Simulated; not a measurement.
**Ladder of methods for the cohesive energy of bcc K**

Reference value: 0.94 ± 0.008 eV/atom (measured, from 0 K enthalpies of formation; zero-point vibration energy (9/8 kB θD) added; as tabulated in Csonka et al. (2009), arXiv:0903.4037).

```tsv
level (code)	value (eV/atom)	cell (Å³/atom)
LDA	…	64.15
PBE	0.87	73.75
r²SCAN	0.85	76.48
HSE06	0.84	75.75
```

Q: Fill in the missing entries.

A: 
- LDA, value (eV/atom): 1.02

Errors against the reference: LDA +0.08 eV/atom, PBE -0.07 eV/atom, r²SCAN -0.09 eV/atom, HSE06 -0.10 eV/atom.

With a margin of 0.03 eV/atom (twice that across the reference) picked here for doubts on the reference and the settings, these levels can't be ranked. Within 0.3 eV/atom: LDA, PBE, r²SCAN, HSE06. The least costly first-principles kind among them: DFT without exact exchange (LDA, PBE, r²SCAN).

Each level is taken at its own relaxed cell. Cutoffs and k meshes differ between the levels. The program's density-functional and Hartree–Fock values are scalar-relativistic unless marked +SOC, with PAW data made under PBE.

Differences are worked out from the printed values.
